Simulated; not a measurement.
# AlSiH₅ (singlet): inputs that go wrong at distance Al1–H4 along a hydrogen transfer = 1.931 Å

2 inputs are run for AlSiH₅ (singlet) as typed; the log has to tell whether the result can be used and what must change.

Computed with an electronic-structure code, Gaussian basis. Level: the settings change from run to run.

6 further runs of the same task are left out: 5 that didn't finish, 1 set aside as unsound or not needed.

### 1 The geometry

The geometry derives from fragments relaxed apart (PBE0/def2-TZVP) and kept rigid, so it is no stationary point. A hydrogen atom is moved between rigid fragments.

7 atoms, charge 0, spin multiplicity 1.

Atoms are counted from 1 here; the program's logs count them from 0.

Bond lengths: Al1–H2 1.586 Å, Al1–H3 1.586 Å, Al1–H4 1.931 Å, Si5–H6 1.526 Å, Si5–H7 1.526 Å. Angles: H2–Al1–H3 120.0°, H2–Al1–H4 120.0°, H3–Al1–H4 120.0°, H6–Si5–H7 91.2°.

Coordinates:

```
Al   -1.94488    0.02932    0.00000
H    -2.73780    1.40271    0.00000
H    -2.73780   -1.34406    0.00000
H    -0.01388    0.02932    0.00000
Si    1.88612    0.02932    0.00000
H     2.49830   -0.84496    1.09001
H     2.49830   -0.84496   -1.09001
```

### 2 Try 1

The input, in.yaml:

```yaml
crystal:
  periodic: [false, false, false]
  atoms:
    - {symbol: Al, position_ang: [-3.675238, 0.055410, 0.000000]}
    - {symbol: H, position_ang: [-5.173626, 2.650694, 0.000000]}
    - {symbol: H, position_ang: [-5.173626, -2.539874, 0.000000]}
    - {symbol: H, position_ang: [-0.026227, 0.055410, 0.000000]}
    - {symbol: Si, position_ang: [3.564203, 0.055410, 0.000000]}
    - {symbol: H, position_ang: [4.721039, -1.596725, 2.059796]}
    - {symbol: H, position_ang: [4.721039, -1.596725, -2.059796]}
basis:
  gaussian: {orbitals: 6-31G}
magnetization: {spin_polarized: true, initial_magnetization: 0}
correlation: {method: ccsd_t, electrons: outside_noble_gas}
scf: {lower_state_search: off}
```

Command:

```
dft run in.yaml --threads 1 --pin off --events-out ev --progress --plain --max-ram 2393MiB
```

The log of the run:

```text
Functional definition: HF
  name "HF"
  cite "Fock, Z. Phys. 61, 126 (1930) doi:10.1007/BF01340294"
  parent pbe
  exchange = exact_x
  correlation = 0
these checks for a lower state are left out or cut short: stability, starts, cluster_reference, orbital_swaps, neighbouring_geometries, increment
439 factors; integrals over basis functions are off by at most 3.3e-4 eV
mean field evaluation 1: about -14497.2771 eV, gradient 1.2e1 eV
mean field evaluation 2: about -14497.2763 eV, gradient 1.2e1 eV
mean field evaluation 4: about -14500.4511 eV, gradient 1.7e0 eV
mean field evaluation 8: about -14500.5594 eV, gradient 1.2e-1 eV
mean field evaluation 16: about -14500.5603 eV, gradient 1.5e-3 eV
mean field -14500.56033966 eV, -532.8857636496 hartree, gradient 3.6e-6 eV, S^2 0.000000; 0 other end points of the search recorded, 0 dependent functions left out
10 core orbitals not correlated: weight in the atoms' cores, before any rotation towards them, 1.000 or more for the frozen orbitals, at most 0.000 for the correlated occupied ones
reference -14500.56033966 eV, -532.8857636496 hartree; 6, 6 occupied and 20, 20 virtual orbitals, 439 factors
second order -6.42127133 eV of doubles, -0.00000000 eV of singles
cycle   1  -6.92827269 eV  change    -2.3e0 eV  update   2.8e-1
cycle   2  -8.21402203 eV  change    -1.3e0 eV  update   1.9e-1
cycle   3  -8.95811069 eV  change   -7.4e-1 eV  update   1.2e-1
cycle   4  -9.40902837 eV  change   -4.5e-1 eV  update   8.5e-2
cycle   5  -9.69196246 eV  change   -2.8e-1 eV  update   6.1e-2
cycle   6  -10.28727115 eV  change   -6.0e-1 eV  update   4.7e-2
cycle   7  -10.30256991 eV  change   -1.5e-2 eV  update   2.4e-2
cycle   8  -10.35934553 eV  change   -5.7e-2 eV  update   2.2e-2
cycle   9  -10.47032580 eV  change   -1.1e-1 eV  update   2.0e-2
cycle  10  -10.57176357 eV  change   -1.0e-1 eV  update   1.6e-2
cycle  11  -10.60909149 eV  change   -3.7e-2 eV  update   1.1e-2
cycle  12  -10.65364012 eV  change   -4.5e-2 eV  update   8.6e-3
cycle  13  -10.70396631 eV  change   -5.0e-2 eV  update   6.7e-3
cycle  14  -10.72397268 eV  change   -2.0e-2 eV  update   4.0e-3
cycle  15  -10.72249074 eV  change    1.5e-3 eV  update   2.9e-3
cycle  16  -10.72694892 eV  change   -4.5e-3 eV  update   2.8e-3
cycle  17  -10.72628002 eV  change    6.7e-4 eV  update   2.3e-3
cycle  18  -10.72662768 eV  change   -3.5e-4 eV  update   2.2e-3
cycle  19  -10.73012505 eV  change   -3.5e-3 eV  update   2.2e-3
cycle  20  -10.73424159 eV  change   -4.1e-3 eV  update   2.1e-3
cycle  21  -10.73433111 eV  change   -9.0e-5 eV  update   2.0e-3
cycle  22  -10.74430443 eV  change   -1.0e-2 eV  update   2.0e-3
cycle  23  -10.76515413 eV  change   -2.1e-2 eV  update   2.0e-3
cycle  24  -10.77737958 eV  change   -1.2e-2 eV  update   1.9e-3
cycle  25  -10.85402170 eV  change   -7.7e-2 eV  update   1.8e-3
cycle  26  -10.81720315 eV  change    3.7e-2 eV  update   2.2e-3
cycle  27  -10.86791808 eV  change   -5.1e-2 eV  update   2.5e-3
cycle  28  -10.87654704 eV  change   -8.6e-3 eV  update   3.7e-3
cycle  29  -10.87500888 eV  change    1.5e-3 eV  update   4.8e-3
cycle  30  -10.88647799 eV  change   -1.1e-2 eV  update   4.5e-3
cycle  31  -10.87186432 eV  change    1.5e-2 eV  update   2.9e-3
cycle  32  -10.79384459 eV  change    7.8e-2 eV  update   3.2e-3
cycle  33  -10.86973862 eV  change   -7.6e-2 eV  update   2.9e-3
cycle  34  -10.96212185 eV  change   -9.2e-2 eV  update   1.7e-3
cycle  35  -10.88404712 eV  change    7.8e-2 eV  update   2.4e-3
cycle  36  -10.62035259 eV  change    2.6e-1 eV  update   1.9e-3
cycle  37  -10.79298052 eV  change   -1.7e-1 eV  update   7.6e-3
cycle  38  -10.80453679 eV  change   -1.2e-2 eV  update   3.8e-3
cycle  39  -10.83534095 eV  change   -3.1e-2 eV  update   6.5e-3
cycle  40  -10.90292025 eV  change   -6.8e-2 eV  update   7.9e-3
cycle  41  -10.99777769 eV  change   -9.5e-2 eV  update   9.9e-3
cycle  42  -10.96230476 eV  change    3.5e-2 eV  update   1.3e-2
cycle  43  -10.78523537 eV  change    1.8e-1 eV  update   1.2e-2
cycle  44  -10.86578493 eV  change   -8.1e-2 eV  update   9.3e-3
cycle  45  -10.61981013 eV  change    2.5e-1 eV  update   1.0e-2
cycle  46  -10.72167266 eV  change   -1.0e-1 eV  update   1.1e-2
cycle  47  -10.72991647 eV  change   -8.2e-3 eV  update   9.9e-3
cycle  48  -10.73340382 eV  change   -3.5e-3 eV  update   1.0e-2
cycle  49  -10.75145490 eV  change   -1.8e-2 eV  update   1.0e-2
cycle  50  -10.76898203 eV  change   -1.8e-2 eV  update   1.0e-2
cycle  51  -10.87515436 eV  change   -1.1e-1 eV  update   9.9e-3
cycle  52  -11.40134647 eV  change   -5.3e-1 eV  update   1.0e-2
cycle  53  -10.73480303 eV  change    6.7e-1 eV  update   4.0e-2
cycle  54  -10.68711761 eV  change    4.8e-2 eV  update   9.5e-3
cycle  55  -10.58945272 eV  change    9.8e-2 eV  update   9.7e-3
cycle  56  -10.74712477 eV  change   -1.6e-1 eV  update   1.2e-2
cycle  57  -10.84016250 eV  change   -9.3e-2 eV  update   9.2e-3
cycle  58  -10.74851554 eV  change    9.2e-2 eV  update   9.8e-3
cycle  59  -10.71324712 eV  change    3.5e-2 eV  update   9.2e-3
cycle  60  -10.76605853 eV  change   -5.3e-2 eV  update   9.5e-3
cycle  61  -10.72826848 eV  change    3.8e-2 eV  update   9.1e-3
cycle  62  -10.83499353 eV  change   -1.1e-1 eV  update   9.3e-3
cycle  63  -10.74372722 eV  change    9.1e-2 eV  update   9.5e-3
cycle  64  -10.75363594 eV  change   -9.9e-3 eV  update   9.3e-3
cycle  65  -10.45707627 eV  change    3.0e-1 eV  update   9.2e-3
cycle  66  -10.79133310 eV  change   -3.3e-1 eV  update   1.6e-2
cycle  67  -11.18575281 eV  change   -3.9e-1 eV  update   9.1e-3
cycle  68  -10.71466409 eV  change    4.7e-1 eV  update   2.3e-2
cycle  69  -10.36898376 eV  change    3.5e-1 eV  update   9.5e-3
cycle  70  -10.58713032 eV  change   -2.2e-1 eV  update   2.1e-2
cycle  71  -10.58261402 eV  change    4.5e-3 eV  update   1.2e-2
cycle  72  -10.81499813 eV  change   -2.3e-1 eV  update   1.2e-2
cycle  73  -11.09026108 eV  change   -2.8e-1 eV  update   9.2e-3
cycle  74  -10.64781753 eV  change    4.4e-1 eV  update   1.7e-2
cycle  75  -9.81892811 eV  change    8.3e-1 eV  update   1.0e-2
cycle  76  -10.26206835 eV  change   -4.4e-1 eV  update   7.7e-2
cycle  77  -10.43634656 eV  change   -1.7e-1 eV  update   4.5e-2
cycle  78  -10.64437919 eV  change   -2.1e-1 eV  update   3.4e-2
cycle  79  -10.76572595 eV  change   -1.2e-1 eV  update   2.4e-2
cycle  80  -10.80197503 eV  change   -3.6e-2 eV  update   1.6e-2
cycle  81  -10.82115175 eV  change   -1.9e-2 eV  update   1.2e-2
cycle  82  -10.82289475 eV  change   -1.7e-3 eV  update   7.4e-3
cycle  83  -10.82320437 eV  change   -3.1e-4 eV  update   5.7e-3
cycle  84  -10.82415167 eV  change   -9.5e-4 eV  update   5.0e-3
cycle  85  -10.82043578 eV  change    3.7e-3 eV  update   4.5e-3
cycle  86  -10.81571116 eV  change    4.7e-3 eV  update   4.2e-3
cycle  87  -10.81458541 eV  change    1.1e-3 eV  update   4.2e-3
cycle  88  -10.81639275 eV  change   -1.8e-3 eV  update   4.2e-3
cycle  89  -10.82093472 eV  change   -4.5e-3 eV  update   4.2e-3
cycle  90  -10.82460046 eV  change   -3.7e-3 eV  update   4.0e-3
cycle  91  -10.82390382 eV  change    7.0e-4 eV  update   3.9e-3
cycle  92  -10.82067706 eV  change    3.2e-3 eV  update   3.9e-3
cycle  93  -10.81110920 eV  change    9.6e-3 eV  update   3.9e-3
cycle  94  -10.77623077 eV  change    3.5e-2 eV  update   3.8e-3
cycle  95  -10.71133475 eV  change    6.5e-2 eV  update   3.7e-3
cycle  96  -10.71399201 eV  change   -2.7e-3 eV  update   3.4e-3
cycle  97  -10.65706832 eV  change    5.7e-2 eV  update   3.3e-3
cycle  98  -10.67515499 eV  change   -1.8e-2 eV  update   4.1e-3
cycle  99  -10.63392544 eV  change    4.1e-2 eV  update   3.4e-3
cycle 100  -10.63665778 eV  change   -2.7e-3 eV  update   6.7e-3
cycle 101  -10.63981113 eV  change   -3.2e-3 eV  update   6.5e-3
cycle 102  -10.64097231 eV  change   -1.2e-3 eV  update   6.5e-3
cycle 103  -10.64743053 eV  change   -6.5e-3 eV  update   6.5e-3
cycle 104  -10.69373039 eV  change   -4.6e-2 eV  update   5.4e-3
cycle 105  -10.68917213 eV  change    4.6e-3 eV  update   2.9e-3
cycle 106  -10.70644394 eV  change   -1.7e-2 eV  update   3.0e-3
cycle 107  -10.73907091 eV  change   -3.3e-2 eV  update   2.7e-3
cycle 108  -10.77567557 eV  change   -3.7e-2 eV  update   2.2e-3
cycle 109  -10.78154068 eV  change   -5.9e-3 eV  update   2.4e-3
cycle 110  -10.82228446 eV  change   -4.1e-2 eV  update   2.3e-3
cycle 111  -10.79225783 eV  change    3.0e-2 eV  update   3.0e-3
cycle 112  -10.78378808 eV  change    8.5e-3 eV  update   2.6e-3
cycle 113  -10.79480670 eV  change   -1.1e-2 eV  update   2.7e-3
cycle 114  -10.79792894 eV  change   -3.1e-3 eV  update   3.2e-3
cycle 115  -10.80989514 eV  change   -1.2e-2 eV  update   2.8e-3
cycle 116  -10.79128944 eV  change    1.9e-2 eV  update   3.3e-3
cycle 117  -10.76520989 eV  change    2.6e-2 eV  update   2.8e-3
cycle 118  -10.76976877 eV  change   -4.6e-3 eV  update   2.2e-3
cycle 119  -10.77063462 eV  change   -8.7e-4 eV  update   1.9e-3
cycle 120  -10.78652456 eV  change   -1.6e-2 eV  update   1.9e-3
cycle 121  -10.86614324 eV  change   -8.0e-2 eV  update   1.8e-3
cycle 122  -10.84259810 eV  change    2.4e-2 eV  update   1.9e-3
cycle 123  -10.86054467 eV  change   -1.8e-2 eV  update   2.0e-3
cycle 124  -10.92389560 eV  change   -6.3e-2 eV  update   1.8e-3
cycle 125  -10.88918522 eV  change    3.5e-2 eV  update   2.7e-3
cycle 126  -10.80219690 eV  change    8.7e-2 eV  update   3.1e-3
cycle 127  -10.75827969 eV  change    4.4e-2 eV  update   3.5e-3
cycle 128  -10.81850559 eV  change   -6.0e-2 eV  update   3.1e-3
cycle 129  -10.93844838 eV  change   -1.2e-1 eV  update   3.1e-3
cycle 130  -10.93207999 eV  change    6.4e-3 eV  update   3.9e-3
cycle 131  -10.76370081 eV  change    1.7e-1 eV  update   3.6e-3
cycle 132  -10.85327467 eV  change   -9.0e-2 eV  update   3.5e-3
cycle 133  -10.94096198 eV  change   -8.8e-2 eV  update   4.2e-3
cycle 134  -10.94922566 eV  change   -8.3e-3 eV  update   4.2e-3
cycle 135  -10.93493814 eV  change    1.4e-2 eV  update   4.7e-3
cycle 136  -10.81826055 eV  change    1.2e-1 eV  update   4.5e-3
cycle 137  -10.80081791 eV  change    1.7e-2 eV  update   4.0e-3
cycle 138  -10.82064508 eV  change   -2.0e-2 eV  update   3.7e-3
cycle 139  -10.79342058 eV  change    2.7e-2 eV  update   3.5e-3
cycle 140  -10.60719864 eV  change    1.9e-1 eV  update   3.8e-3
cycle 141  -10.73175766 eV  change   -1.2e-1 eV  update   8.8e-3
cycle 142  -10.65151532 eV  change    8.0e-2 eV  update   5.2e-3
cycle 143  -10.63462115 eV  change    1.7e-2 eV  update   7.6e-3
cycle 144  -10.60465070 eV  change    3.0e-2 eV  update   8.0e-3
cycle 145  -10.95148373 eV  change   -3.5e-1 eV  update   9.3e-3
cycle 146  -10.91764559 eV  change    3.4e-2 eV  update   5.5e-3
cycle 147  -10.41751091 eV  change    5.0e-1 eV  update   5.2e-3
cycle 148  -10.38181635 eV  change    3.6e-2 eV  update   1.8e-2
cycle 149  -10.21135567 eV  change    1.7e-1 eV  update   2.1e-2
cycle 150  -10.23387542 eV  change   -2.3e-2 eV  update   3.3e-2
cycle 151  -10.29696324 eV  change   -6.3e-2 eV  update   3.1e-2
cycle 152  -10.24578827 eV  change    5.1e-2 eV  update   2.6e-2
cycle 153  -10.25212266 eV  change   -6.3e-3 eV  update   3.0e-2
cycle 154  -10.35246081 eV  change   -1.0e-1 eV  update   3.0e-2
cycle 155  -10.52212060 eV  change   -1.7e-1 eV  update   2.2e-2
cycle 156  -10.71527203 eV  change   -1.9e-1 eV  update   1.3e-2
cycle 157  -10.71874224 eV  change   -3.5e-3 eV  update   6.8e-3
cycle 158  -10.71483956 eV  change    3.9e-3 eV  update   6.6e-3
cycle 159  -10.51648868 eV  change    2.0e-1 eV  update   6.7e-3
cycle 160  -10.60880883 eV  change   -9.2e-2 eV  update   1.3e-2
cycle 161  -10.64921158 eV  change   -4.0e-2 eV  update   1.1e-2
cycle 162  -10.68102631 eV  change   -3.2e-2 eV  update   9.8e-3
cycle 163  -10.67363431 eV  change    7.4e-3 eV  update   9.1e-3
cycle 164  -10.96474037 eV  change   -2.9e-1 eV  update   9.3e-3
cycle 165  -10.51675518 eV  change    4.5e-1 eV  update   9.4e-3
cycle 166  -10.38315100 eV  change    1.3e-1 eV  update   1.4e-2
cycle 167  -10.42711969 eV  change   -4.4e-2 eV  update   2.0e-2
cycle 168  -10.51429475 eV  change   -8.7e-2 eV  update   1.8e-2
cycle 169  -10.55398619 eV  change   -4.0e-2 eV  update   1.4e-2
cycle 170  -10.64026284 eV  change   -8.6e-2 eV  update   1.3e-2
cycle 171  -10.68237656 eV  change   -4.2e-2 eV  update   1.0e-2
cycle 172  -10.72160424 eV  change   -3.9e-2 eV  update   9.7e-3
cycle 173  -10.83331218 eV  change   -1.1e-1 eV  update   9.2e-3
cycle 174  -10.64535209 eV  change    1.9e-1 eV  update   9.0e-3
cycle 175  -10.46797448 eV  change    1.8e-1 eV  update   1.0e-2
cycle 176  -10.38636209 eV  change    8.2e-2 eV  update   1.6e-2
cycle 177  -10.42598821 eV  change   -4.0e-2 eV  update   2.0e-2
cycle 178  -10.56616502 eV  change   -1.4e-1 eV  update   1.8e-2
cycle 179  -10.58857727 eV  change   -2.2e-2 eV  update   1.2e-2
cycle 180  -10.64133368 eV  change   -5.3e-2 eV  update   1.2e-2
cycle 181  -10.75935297 eV  change   -1.2e-1 eV  update   1.0e-2
cycle 182  -10.98894668 eV  change   -2.3e-1 eV  update   8.8e-3
cycle 183  -10.59072812 eV  change    4.0e-1 eV  update   1.2e-2
cycle 184  -10.40431819 eV  change    1.9e-1 eV  update   1.1e-2
cycle 185  -10.43678386 eV  change   -3.2e-2 eV  update   1.9e-2
cycle 186  -10.48603872 eV  change   -4.9e-2 eV  update   1.8e-2
cycle 187  -10.48972719 eV  change   -3.7e-3 eV  update   1.5e-2
cycle 188  -10.46714776 eV  change    2.3e-2 eV  update   1.5e-2
cycle 189  -10.48138389 eV  change   -1.4e-2 eV  update   1.6e-2
cycle 190  -10.51053307 eV  change   -2.9e-2 eV  update   1.5e-2
cycle 191  -10.61900633 eV  change   -1.1e-1 eV  update   1.4e-2
cycle 192  -10.88752804 eV  change   -2.7e-1 eV  update   1.1e-2
cycle 193  -10.72274122 eV  change    1.6e-1 eV  update   9.4e-3
cycle 194  -10.79188220 eV  change   -6.9e-2 eV  update   8.8e-3
cycle 195  -10.76027896 eV  change    3.2e-2 eV  update   8.6e-3
cycle 196  -10.78499421 eV  change   -2.5e-2 eV  update   8.4e-3
cycle 197  -10.64753563 eV  change    1.4e-1 eV  update   8.1e-3
cycle 198  -10.74146487 eV  change   -9.4e-2 eV  update   1.0e-2
cycle 199  -11.13495236 eV  change   -3.9e-1 eV  update   8.4e-3
cycle 200  -10.56368504 eV  change    5.7e-1 eV  update   1.7e-2
cycle 201  -10.56396361 eV  change   -2.8e-4 eV  update   1.2e-2
cycle 202  -10.65501083 eV  change   -9.1e-2 eV  update   1.2e-2
cycle 203  -10.69784787 eV  change   -4.3e-2 eV  update   1.0e-2
cycle 204  -10.77785042 eV  change   -8.0e-2 eV  update   9.8e-3
cycle 205  -10.80566178 eV  change   -2.8e-2 eV  update   9.5e-3
cycle 206  -10.69639661 eV  change    1.1e-1 eV  update   9.6e-3
cycle 207  -10.70629196 eV  change   -9.9e-3 eV  update   1.0e-2
cycle 208  -10.73909534 eV  change   -3.3e-2 eV  update   9.9e-3
cycle 209  -11.18811417 eV  change   -4.5e-1 eV  update   1.0e-2
cycle 210  -10.88988207 eV  change    3.0e-1 eV  update   2.3e-2
cycle 211  -10.75115524 eV  change    1.4e-1 eV  update   1.1e-2
cycle 212  -10.80781441 eV  change   -5.7e-2 eV  update   9.7e-3
cycle 213  -10.76393546 eV  change    4.4e-2 eV  update   9.7e-3
cycle 214  -10.81703818 eV  change   -5.3e-2 eV  update   9.4e-3
cycle 215  -10.67165494 eV  change    1.5e-1 eV  update   9.5e-3
cycle 216  -10.75721827 eV  change   -8.6e-2 eV  update   1.0e-2
cycle 217  -10.84676620 eV  change   -9.0e-2 eV  update   9.4e-3
cycle 218  -10.76110861 eV  change    8.6e-2 eV  update   1.0e-2
cycle 219  -10.95921031 eV  change   -2.0e-1 eV  update   9.4e-3
cycle 220  -10.90466932 eV  change    5.5e-2 eV  update   1.1e-2
cycle 221  -10.88495221 eV  change    2.0e-2 eV  update   1.1e-2
cycle 222  -10.89412632 eV  change   -9.2e-3 eV  update   1.0e-2
cycle 223  -10.85295190 eV  change    4.1e-2 eV  update   1.1e-2
cycle 224  -10.81518260 eV  change    3.8e-2 eV  update   9.9e-3
cycle 225  -10.03767732 eV  change    7.8e-1 eV  update   9.6e-3
cycle 226  -10.63066770 eV  change   -5.9e-1 eV  update   4.9e-2
cycle 227  -10.64402673 eV  change   -1.3e-2 eV  update   1.1e-2
cycle 228  -10.65852544 eV  change   -1.4e-2 eV  update   1.1e-2
cycle 229  -10.64151516 eV  change    1.7e-2 eV  update   1.0e-2
cycle 230  -10.63497177 eV  change    6.5e-3 eV  update   1.1e-2
cycle 231  -10.67894944 eV  change   -4.4e-2 eV  update   1.1e-2
cycle 232  -10.71627352 eV  change   -3.7e-2 eV  update   1.0e-2
cycle 233  -10.73136376 eV  change   -1.5e-2 eV  update   9.8e-3
cycle 234  -10.79416933 eV  change   -6.3e-2 eV  update   9.7e-3
cycle 235  -11.46351419 eV  change   -6.7e-1 eV  update   9.5e-3
cycle 236  -10.70137534 eV  change    7.6e-1 eV  update   4.7e-2
cycle 237  -10.57369029 eV  change    1.3e-1 eV  update   1.0e-2
cycle 238  -10.57100259 eV  change    2.7e-3 eV  update   1.2e-2
cycle 239  -10.54476294 eV  change    2.6e-2 eV  update   1.3e-2
cycle 240  -10.50230439 eV  change    4.2e-2 eV  update   1.3e-2
cycle 241  -10.50848361 eV  change   -6.2e-3 eV  update   1.5e-2
cycle 242  -10.53149273 eV  change   -2.3e-2 eV  update   1.5e-2
cycle 243  -10.53322145 eV  change   -1.7e-3 eV  update   1.4e-2
cycle 244  -10.55531785 eV  change   -2.2e-2 eV  update   1.4e-2
cycle 245  -11.00571302 eV  change   -4.5e-1 eV  update   1.3e-2
cycle 246  -10.65191694 eV  change    3.5e-1 eV  update   1.4e-2
cycle 247  -10.57187369 eV  change    8.0e-2 eV  update   1.1e-2
cycle 248  -10.67634225 eV  change   -1.0e-1 eV  update   1.3e-2
cycle 249  -10.67650846 eV  change   -1.7e-4 eV  update   1.0e-2
cycle 250  -10.66089205 eV  change    1.6e-2 eV  update   1.0e-2
cycle 251  -10.65927555 eV  change    1.6e-3 eV  update   1.1e-2
cycle 252  -10.65406534 eV  change    5.2e-3 eV  update   1.1e-2
cycle 253  -10.67179968 eV  change   -1.8e-2 eV  update   1.1e-2
cycle 254  -10.67425073 eV  change   -2.5e-3 eV  update   1.0e-2
cycle 255  -11.15507185 eV  change   -4.8e-1 eV  update   1.0e-2
cycle 256  -10.62293858 eV  change    5.3e-1 eV  update   2.1e-2
cycle 257  -10.39985562 eV  change    2.2e-1 eV  update   1.1e-2
cycle 258  -10.77931692 eV  change   -3.8e-1 eV  update   2.0e-2
cycle 259  -10.73590147 eV  change    4.3e-2 eV  update   9.8e-3
cycle 260  -10.72113049 eV  change    1.5e-2 eV  update   9.8e-3
cycle 261  -10.73422612 eV  change   -1.3e-2 eV  update   9.9e-3
cycle 262  -10.72734349 eV  change    6.9e-3 eV  update   9.8e-3
cycle 263  -10.73786046 eV  change   -1.1e-2 eV  update   9.8e-3
cycle 264  -10.73692281 eV  change    9.4e-4 eV  update   9.8e-3
cycle 265  -10.97780282 eV  change   -2.4e-1 eV  update   9.8e-3
cycle 266  -10.85901684 eV  change    1.2e-1 eV  update   1.3e-2
cycle 267  -10.50306131 eV  change    3.6e-1 eV  update   1.0e-2
cycle 268  -10.59722774 eV  change   -9.4e-2 eV  update   1.5e-2
cycle 269  -10.59105809 eV  change    6.2e-3 eV  update   1.2e-2
cycle 270  -10.58698509 eV  change    4.1e-3 eV  update   1.2e-2
cycle 271  -10.51664800 eV  change    7.0e-2 eV  update   1.2e-2
cycle 272  -10.52979604 eV  change   -1.3e-2 eV  update   1.4e-2
cycle 273  -10.47172129 eV  change    5.8e-2 eV  update   1.4e-2
cycle 274  -10.56666978 eV  change   -9.5e-2 eV  update   1.6e-2
cycle 275  -10.83030325 eV  change   -2.6e-1 eV  update   1.3e-2
cycle 276  -10.72595406 eV  change    1.0e-1 eV  update   1.0e-2
cycle 277  -10.79345417 eV  change   -6.8e-2 eV  update   9.9e-3
cycle 278  -10.79806886 eV  change   -4.6e-3 eV  update   9.8e-3
cycle 279  -10.81833341 eV  change   -2.0e-2 eV  update   9.8e-3
cycle 280  -10.87484494 eV  change   -5.7e-2 eV  update   9.9e-3
cycle 281  -10.80298049 eV  change    7.2e-2 eV  update   1.1e-2
cycle 282  -10.81241316 eV  change   -9.4e-3 eV  update   9.8e-3
cycle 283  -10.73942828 eV  change    7.3e-2 eV  update   9.8e-3
cycle 284  -10.05200344 eV  change    6.9e-1 eV  update   9.9e-3
cycle 285  -10.41945402 eV  change   -3.7e-1 eV  update   4.8e-2
cycle 286  -10.82604934 eV  change   -4.1e-1 eV  update   1.9e-2
cycle 287  -10.56515464 eV  change    2.6e-1 eV  update   9.9e-3
cycle 288  -10.52557488 eV  change    4.0e-2 eV  update   1.3e-2
cycle 289  -10.73852173 eV  change   -2.1e-1 eV  update   1.4e-2
cycle 290  -10.95561721 eV  change   -2.2e-1 eV  update   9.7e-3
cycle 291  -10.38319665 eV  change    5.7e-1 eV  update   1.2e-2
cycle 292  -10.34026883 eV  change    4.3e-2 eV  update   2.1e-2
cycle 293  -10.31624787 eV  change    2.4e-2 eV  update   2.3e-2
cycle 294  -10.50747874 eV  change   -1.9e-1 eV  update   2.5e-2
cycle 295  -10.57463130 eV  change   -6.7e-2 eV  update   1.5e-2
cycle 296  -10.54448418 eV  change    3.0e-2 eV  update   1.2e-2
cycle 297  -10.50401886 eV  change    4.0e-2 eV  update   1.3e-2
cycle 298  -10.52639224 eV  change   -2.2e-2 eV  update   1.5e-2
cycle 299  -10.53816625 eV  change   -1.2e-2 eV  update   1.4e-2
Error: not converged in 300 cycles: update norm 1.353e-2, energy change -2.674e-1 eV, smallest ratio of the change in the update to the step in singles and doubles: 5.1e-4
```

Run time: 1.9 s. Hardware: 1 thread of AMD EPYC 9R45, shared host.

**Diagnosis.** The run did not converge. The coordinates are scaled by the bohr-ångström factor. The shortest distance is 2.88 Å, against 1.53 Å in the geometry of step 1. Cure: restore the coordinates in ångström.

(Part 1 of 2 ends here.)
